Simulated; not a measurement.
A calculation on zinc-blende CdSe returned lattice constant a 6.144 Å, formation enthalpy -0.758 eV/atom.

For reference: lattice constant a 6.077 Å (measured, room temperature, no zero-point or thermal correction, our sources range from 6.052 to 6.084; as tabulated in arXiv:1206.3780).

Problem. Which level of theory produced these numbers?
(A) r²SCAN+rVV10
(B) PBE-D3(BJ)
(C) HSE06
(D) PBE-D4

Solution. C, HSE06

The others give: r²SCAN+rVV10 6.102 Å, -0.726 eV/atom; PBE-D4 6.112 Å, -0.563 eV/atom; PBE-D3(BJ) 6.112 Å, -0.558 eV/atom.

Unless a cell is named, each level is at its own relaxed cell (HSE06 28.99, PBE-D3(BJ) 28.54, PBE-D4 28.54, r²SCAN+rVV10 28.40 Å³/atom).

Caveats: exact exchange on metals is sensitive to the k mesh and can open a false gap (HSE06). The program's density-functional and Hartree–Fock values are scalar-relativistic unless marked +SOC, with PAW data made under PBE.
